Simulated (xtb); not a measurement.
xtb input (GFN2-xTB):

```bash
xtb mol.xyz --gfn 2 --ohess tight --chrg -1 --uhf 0
```
mol.xyz:
```
5

C     -0.38485312     0.44172890     0.00752952
O     -0.39017968    -0.94314613    -0.01311442
H      0.51036518    -1.26541683    -0.02853422
H      0.11758469     0.88624778     0.91565192
H      0.11441187     0.85751793    -0.85296498
```

Output:

```
           -------------------------------------------------
          |                Calculation Setup                |
           -------------------------------------------------

           -------------------------------------------------
          |                 G F N 2 - x T B                 |
           -------------------------------------------------

        Reference                      10.1021/acs.jctc.8b01176
      * Hamiltonian:
        H0-scaling (s, p, d)           1.850000    2.230000    2.230000
        zeta-weighting                 0.500000
      * Dispersion:
        s8                             2.700000
        a1                             0.520000
        a2                             5.000000
        s9                             5.000000
      * Repulsion:
        kExp                           1.500000    1.000000
        rExp                           1.000000
      * Coulomb:
        alpha                          2.000000
        third order                    shell-resolved
        anisotropic                    true
        a3                             3.000000
        a5                             4.000000
        cn-shift                       1.200000
        cn-exp                         4.000000
        max-rad                        5.000000

          ...................................................
          :                      SETUP                      :
          :.................................................:
          :  # basis functions                  11          :
          :  # atomic orbitals                  11          :
          :  # shells                            7          :
          :  # electrons                        14          :
          :  max. iterations                   250          :
          :  Hamiltonian                  GFN2-xTB          :
          :  restarted?                      false          :
          :  GBSA solvation                  false          :
          :  PC potential                    false          :
          :  electronic temp.          300.0000000     K    :
          :  accuracy                    1.0000000          :
          :  -> integral cutoff          0.2500000E+02      :
          :  -> integral neglect         0.1000000E-07      :
          :  -> SCF convergence          0.1000000E-05 Eh   :
          :  -> wf. convergence          0.1000000E-03 e    :
          :  Broyden damping             0.4000000          :
          :  net charge                         -1          :
          :  unpaired electrons                  0          :
          ...................................................

 iter      E             dE          RMSdq      gap      omega  full diag
   1     -7.8403084 -0.784031E+01  0.558E+00   10.48       0.0  T
   2     -7.8425853 -0.227688E-02  0.339E+00   10.22       1.0  T
   3     -7.8431791 -0.593815E-03  0.349E-01    9.82       1.0  T
   4     -7.8432309 -0.518072E-04  0.107E-01    9.81       1.0  T
   5     -7.8432326 -0.170573E-05  0.294E-02    9.84       1.5  T
   6     -7.8432331 -0.504007E-06  0.110E-02    9.84       4.1  T
[...]
                 x           y           z       tot (Debye)
 q only:        0.647      -0.204      -0.013
   full:        1.521      -0.404      -0.017       4.000
molecular quadrupole (traceless):
                xx          xy          yy          xz          yz          zz
 q only:        1.368      -1.812      -1.482      -0.018      -0.024       0.114
  q+dip:        0.638      -1.066      -2.063       0.011      -0.058       1.424
   full:        0.147      -1.068      -1.403       0.013      -0.046       1.256

           -------------------------------------------------
          |                Geometry Summary                 |
           -------------------------------------------------

      molecular mass/u    :       31.0339631
   center of mass at/Å    :       -0.3639823      -0.2939335       0.0019104
  moments of inertia/u·Å² :        0.3147753E+01   0.2046187E+02   0.2051697E+02
rotational constants/cm⁻¹ :        0.5355450E+01   0.8238561E+00   0.8216432E+00

 * 1 selected distances

     #   Z          #   Z                                           value/Å
     2   8 O        3   1 H                                       0.9694686 (max)

 * 1 distinct bonds (by element types)

   Z      Z             #   av. dist./Å        max./Å        min./Å
   1 H    8 O           1     0.9694686     0.9694686     0.9694686

           -------------------------------------------------
          |               Frequency Printout                |
           -------------------------------------------------
 projected vibrational frequencies (cm⁻¹)
eigval :       -0.00    -0.00    -0.00     0.00     0.00     0.00
eigval :      473.63   781.27  1035.08  1205.23  1291.53  1529.93
eigval :     2244.60  2362.08  3362.55
 reduced masses (amu)
   1: 14.41   2: 10.52   3: 13.62   4: 11.92   5:  8.16   6:  3.51   7:  2.29   8: 12.98
   9:  1.92  10:  2.42  11:  4.21  12:  1.89  13:  2.00  14:  1.34  15:  1.90
 IR intensities (km·mol⁻¹)
   1: 17.04   2: 30.76   3: 22.84   4: 39.24   5: 70.13   6:  4.41   7: 68.60   8: 99.09
   9:  0.38  10: 22.45  11: 21.36  12:111.93  13:******  14:378.85  15:132.42
 Raman intensities (Ä⁴*amu⁻¹)
   1:  0.00   2:  0.00   3:  0.00   4:  0.00   5:  0.00   6:  0.00   7:  0.00   8:  0.00
   9:  0.00  10:  0.00  11:  0.00  12:  0.00  13:  0.00  14:  0.00  15:  0.00
 output can be read by thermo (or use thermo option).
 writing <g98.out> molden fake output.
 recommended (thermochemical) frequency scaling factor: 1.0
           -------------------------------------------------
          |             Thermodynamic Functions             |
           -------------------------------------------------

cs  symmetry found (for desy threshold:  0.10E+00) used in thermo

          ...................................................
          :                      SETUP                      :
          :.................................................:
          :  # frequencies                           9      :
          :  # imaginary freq.                       0      :
          :  linear?                             false      :
          :  only rotor calc.                    false      :
          :  symmetry                               cs      :
          :  rotational number                       1      :
          :  scaling factor                  1.0000000      :
          :  rotor cutoff                   50.0000000 cm⁻¹ :
          :  imag. cutoff                  -20.0000000 cm⁻¹ :
          :.................................................:

    mode    ω/cm⁻¹     T·S(HO)/kcal·mol⁻¹    T·S(FR)/kcal·mol⁻¹   T·S(vib)
   ------------------------------------------------------------------------
   ------------------------------------------------------------------------

   temp. (K)  partition function   enthalpy   heat capacity  entropy
Note: The following floating-point exceptions are signalling: IEEE_DENORMAL
normal termination of xtb
                                   cal/mol     cal/K/mol   cal/K/mol   J/K/mol
 298.15  VIB   1.15                  246.709      2.760      1.112
         ROT  0.278E+04              888.752      2.981     18.738
         INT  0.320E+04             1135.461      5.741     19.850
         TR   0.167E+27             1481.254      4.968     36.214
         TOT                        2616.7149    10.7088    56.0636   234.5700

       T/K    H(0)-H(T)+PV         H(T)/Eh          T*S/Eh         G(T)/Eh
   ------------------------------------------------------------------------
    298.15    0.417000E-02    0.367157E-01    0.266376E-01    0.100781E-01
   ------------------------------------------------------------------------

         :::::::::::::::::::::::::::::::::::::::::::::::::::::
         ::                  THERMODYNAMIC                  ::
         :::::::::::::::::::::::::::::::::::::::::::::::::::::
         :: total free energy          -7.787858735775 Eh   ::
         ::.................................................::
         :: total energy               -7.797936793209 Eh   ::
         :: zero point energy           0.032545673655 Eh   ::
         :: G(RRHO) w/o ZPVE           -0.022467616222 Eh   ::
         :: G(RRHO) contrib.            0.010078057433 Eh   ::
         :::::::::::::::::::::::::::::::::::::::::::::::::::::

optimized geometry written to: xtbopt.xyz

           -------------------------------------------------
          | TOTAL ENERGY               -7.797936793209 Eh   |
          | TOTAL ENTHALPY             -7.761221118877 Eh   |
          | TOTAL FREE ENERGY          -7.787858735775 Eh   |
          | GRADIENT NORM               0.000287309574 Eh/α |
          | HOMO-LUMO GAP               8.550567356219 eV   |
           -------------------------------------------------

------------------------------------------------------------------------
------------------------------------------------------------------------
 total:
 SCF:
 ANC optimizer:
 analytical hessian:
```

It need not be the lowest isomer of its formula. Whether it binds its extra electron was not tested at this geometry.
